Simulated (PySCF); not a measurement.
PySCF input (M06-2X/def2-TZVPD):

```python
from pyscf import gto, scf, dft

mol = gto.M(
    atom='''
    C     0.00080378   -0.02177211    0.41324146
    C    -0.00024699   -0.78565312   -0.85206570
    C    -0.00289049    0.75882242   -0.86330175
    C     0.00340449   -0.09814573    1.74489492
    H    -0.90817693   -1.28775662   -1.19152984
    H     0.90811688   -1.28467239   -1.19490016
    H     0.90395000    1.25679477   -1.21086112
    H    -0.91270055    1.25370994   -1.20749014
    H     0.00238584    0.94241549    2.14816769
    ''',
    basis='def2-tzvpd',
    charge=-1,
    spin=0,
    verbose=4,
)

mf = dft.RKS(mol, xc='m062x').density_fit(auxbasis='def2-universal-jkfit')
mf.grids.level = 4
mf.conv_tol = 1e-9
mf.max_cycle = 100
mf.max_memory = 1500
mf.kernel()
if not mf.converged:
    mf = mf.newton()
    mf.kernel(mf.make_rdm1())
mf.analyze()
```

Output:

```
PySCF version 2.14.0

[INPUT] verbose = 4
[INPUT] num. atoms = 9
[INPUT] num. electrons = 30
[INPUT] charge = -1
[INPUT] spin (= nelec alpha-beta = 2S) = 0
[INPUT] symmetry False subgroup None
[INPUT] Mole.unit = angstrom
[INPUT] Symbol           X                Y                Z      unit          X                Y                Z       unit  Magmom
[INPUT]  1 C      0.000803780000  -0.021772110000   0.413241460000 AA    0.001518924064  -0.041143325054   0.780913182715 Bohr   0.0
[INPUT]  2 C     -0.000246990000  -0.785653120000  -0.852065700000 AA   -0.000466743456  -1.484669225710  -1.610170813136 Bohr   0.0
[INPUT]  3 C     -0.002890490000   0.758822420000  -0.863301750000 AA   -0.005462234466   1.433966550980  -1.631403870358 Bohr   0.0
[INPUT]  4 C      0.003404490000  -0.098145730000   1.744894920000 AA    0.006433553694  -0.185468549996   3.297373514945 Bohr   0.0
[INPUT]  5 H     -0.908176930000  -1.287756620000  -1.191529840000 AA   -1.716205670348  -2.433507326896  -2.251665066847 Bohr   0.0
[INPUT]  6 H      0.908116880000  -1.284672390000  -1.194900160000 AA    1.716092192295  -2.427678976890  -2.258034048599 Bohr   0.0
[INPUT]  7 H      0.903950000000   1.256794770000  -1.210861120000 AA    1.708217930301   2.374997910086  -2.288195891684 Bohr   0.0
[INPUT]  8 H     -0.912700550000   1.253709940000  -1.207490140000 AA   -1.724754073240   2.369168426245  -2.281825662713 Bohr   0.0
[INPUT]  9 H      0.002385840000   0.942415490000   2.148167690000 AA    0.004508584177   1.780907171648   4.059448603740 Bohr   0.0

nuclear repulsion = 101.291931873266
number of shells = 77
number of NR pGTOs = 263
number of NR cGTOs = 193
basis = def2-tzvpd
ecp = {}

******** <class 'pyscf.df.df_jk.DFRKS'> ********
method = DFRKS
initial guess = minao
damping factor = 0
level_shift factor = 0
DIIS = <class 'pyscf.scf.diis.CDIIS'>
diis_start_cycle = 1
diis_space = 8
diis_damp = 0
SCF conv_tol = 1e-09
SCF conv_tol_grad = None
SCF max_cycles = 100
direct_scf = False
XC library pyscf.dft.libxc version 7.1.2
    S. Lehtola, C. Steigemann, M. J. T. Oliveira, and M. A. L. Marques,  SoftwareX 7, 1–5 (2018)
XC functionals = m062x
    Y. Zhao and D. G. Truhlar,  Theor. Chem. Acc. 120, 215 (2008)
    Y. Zhao and D. G. Truhlar,  Theor. Chem. Acc. 120, 215 (2008)
radial grids:
    Treutler-Ahlrichs [JCP 102, 346 (1995); DOI:10.1063/1.469408] (M4) radial grids

becke partition: Becke, JCP 88, 2547 (1988); DOI:10.1063/1.454033
pruning grids: <function nwchem_prune>
grids dens level: 4
symmetrized grids: False
atomic radii adjust function: <function treutler_atomic_radii_adjust>
small_rho_cutoff = 0
Set gradient conv threshold to 3.16228e-05
Initial guess from minao.
tot grids = 192976
******** <class 'pyscf.df.df.DF'> ********
auxbasis = def2-universal-jkfit
init E= -155.842906602599
[...]
cycle= 11 E= -155.288672651862  delta_E= -6.47e-10  |g|= 5.83e-06  |ddm|= 0.000911
  HOMO = -0.0138756488536487  LUMO = 0.152703348692588  gap/eV = 4.53285
Extra cycle  E= -155.288672651891  delta_E= -2.89e-11  |g|= 4.47e-06  |ddm|= 0.000168
converged SCF energy = -155.288672651891
**** SCF Summaries ****
Total Energy =                        -155.288672651890693
Nuclear Repulsion Energy =             101.291931873265682
One-electron Energy =                 -414.086637755065851
Two-electron Energy =                  157.506033229909463
Two-electron Coulomb Energy =          181.136410534292366
DFT Exchange-Correlation Energy =      -23.630377304382897
HOMO-LUMO gap [eV] =                     4.532845405055290
**** MO energy ****
MO #1   energy= -10.3567048831664  occ= 2
MO #2   energy= -10.3531281279166  occ= 2
MO #3   energy= -10.3241609064901  occ= 2
MO #4   energy= -10.2772096098866  occ= 2
MO #5   energy= -0.750717132247534 occ= 2
MO #6   energy= -0.552550795088354 occ= 2
MO #7   energy= -0.505561765159324 occ= 2
MO #8   energy= -0.402311213579054 occ= 2
MO #9   energy= -0.359007067492279 occ= 2
MO #10  energy= -0.266536149509374 occ= 2
MO #11  energy= -0.250235024585592 occ= 2
MO #12  energy= -0.19013488967807  occ= 2
MO #13  energy= -0.154059918796509 occ= 2
MO #14  energy= -0.0804929787734778 occ= 2
MO #15  energy= -0.0138756488536487 occ= 2
MO #16  energy= 0.152703348692588  occ= 0
MO #17  energy= 0.174627576424731  occ= 0
MO #18  energy= 0.201134627365778  occ= 0
MO #19  energy= 0.205502014148731  occ= 0
MO #20  energy= 0.221774628418324  occ= 0
MO #21  energy= 0.240909129541751  occ= 0
MO #22  energy= 0.262226259202044  occ= 0
MO #23  energy= 0.272476599656784  occ= 0
MO #24  energy= 0.275371753334805  occ= 0
MO #25  energy= 0.298814491109158  occ= 0
MO #26  energy= 0.313471424052587  occ= 0
MO #27  energy= 0.315756202758943  occ= 0
MO #28  energy= 0.320382900905013  occ= 0
MO #29  energy= 0.34796552618406   occ= 0
MO #30  energy= 0.351799053254639  occ= 0
MO #31  energy= 0.358107812267973  occ= 0
MO #32  energy= 0.379077320384598  occ= 0
MO #33  energy= 0.383870790177698  occ= 0
MO #34  energy= 0.394315013655088  occ= 0
MO #35  energy= 0.398985776678069  occ= 0
MO #36  energy= 0.411170678960919  occ= 0
MO #37  energy= 0.416634049325771  occ= 0
MO #38  energy= 0.430746653246584  occ= 0
MO #39  energy= 0.437542471574316  occ= 0
MO #40  energy= 0.450011409446014  occ= 0
MO #41  energy= 0.460037596332358  occ= 0
MO #42  energy= 0.468621701887248  occ= 0
MO #43  energy= 0.475724100096502  occ= 0
MO #44  energy= 0.487768738132509  occ= 0
MO #45  energy= 0.493207717123497  occ= 0
MO #46  energy= 0.501117477373057  occ= 0
MO #47  energy= 0.50948140519128   occ= 0
MO #48  energy= 0.509756838675724  occ= 0
MO #49  energy= 0.527299240505018  occ= 0
MO #50  energy= 0.528444172975251  occ= 0
MO #51  energy= 0.536549609350147  occ= 0
MO #52  energy= 0.550234178585472  occ= 0
MO #53  energy= 0.557743370846387  occ= 0
MO #54  energy= 0.571112751949347  occ= 0
MO #55  energy= 0.579308530480784  occ= 0
MO #56  energy= 0.587881888516829  occ= 0
MO #57  energy= 0.594467080173872  occ= 0
MO #58  energy= 0.607472413502618  occ= 0
MO #59  energy= 0.625434128337816  occ= 0
MO #60  energy= 0.643721604580053  occ= 0
MO #61  energy= 0.643924779765709  occ= 0
MO #62  energy= 0.67628543319062   occ= 0
MO #63  energy= 0.680203583490053  occ= 0
MO #64  energy= 0.698415435452387  occ= 0
MO #65  energy= 0.712317828237598  occ= 0
MO #66  energy= 0.7154216849086    occ= 0
MO #67  energy= 0.740760220342981  occ= 0
MO #68  energy= 0.769746619351428  occ= 0
MO #69  energy= 0.780327590280585  occ= 0
MO #70  energy= 0.79993412762703   occ= 0
MO #71  energy= 0.802442197925534  occ= 0
MO #72  energy= 0.824205536175611  occ= 0
MO #73  energy= 0.824997769630187  occ= 0
MO #74  energy= 0.845706383459362  occ= 0
MO #75  energy= 0.857658173810639  occ= 0
MO #76  energy= 0.862179413745598  occ= 0
MO #77  energy= 0.885789026017435  occ= 0
MO #78  energy= 0.902824708916496  occ= 0
MO #79  energy= 0.910097862143385  occ= 0
MO #80  energy= 0.914200379850989  occ= 0
MO #81  energy= 0.937239971793012  occ= 0
MO #82  energy= 0.972794055075159  occ= 0
MO #83  energy= 0.981199443489811  occ= 0
MO #84  energy= 1.04086062440583   occ= 0
MO #85  energy= 1.05945429751179   occ= 0
MO #86  energy= 1.12272081320147   occ= 0
MO #87  energy= 1.13510833873773   occ= 0
MO #88  energy= 1.18966182500237   occ= 0
MO #89  energy= 1.25186225361991   occ= 0
MO #90  energy= 1.25670538486523   occ= 0
MO #91  energy= 1.28685993299298   occ= 0
MO #92  energy= 1.32889025767224   occ= 0
MO #93  energy= 1.33609248789587   occ= 0
MO #94  energy= 1.38452928832297   occ= 0
MO #95  energy= 1.40794273637606   occ= 0
MO #96  energy= 1.42123742170144   occ= 0
MO #97  energy= 1.43229550056344   occ= 0
MO #98  energy= 1.47392546470068   occ= 0
MO #99  energy= 1.48182613209261   occ= 0
MO #100 energy= 1.5499680145295    occ= 0
MO #101 energy= 1.56907698417274   occ= 0
MO #102 energy= 1.57608260140317   occ= 0
MO #103 energy= 1.67940507594383   occ= 0
MO #104 energy= 1.77137935151375   occ= 0
MO #105 energy= 1.86619628224345   occ= 0
MO #106 energy= 1.90297179896172   occ= 0
MO #107 energy= 1.90707689981914   occ= 0
```
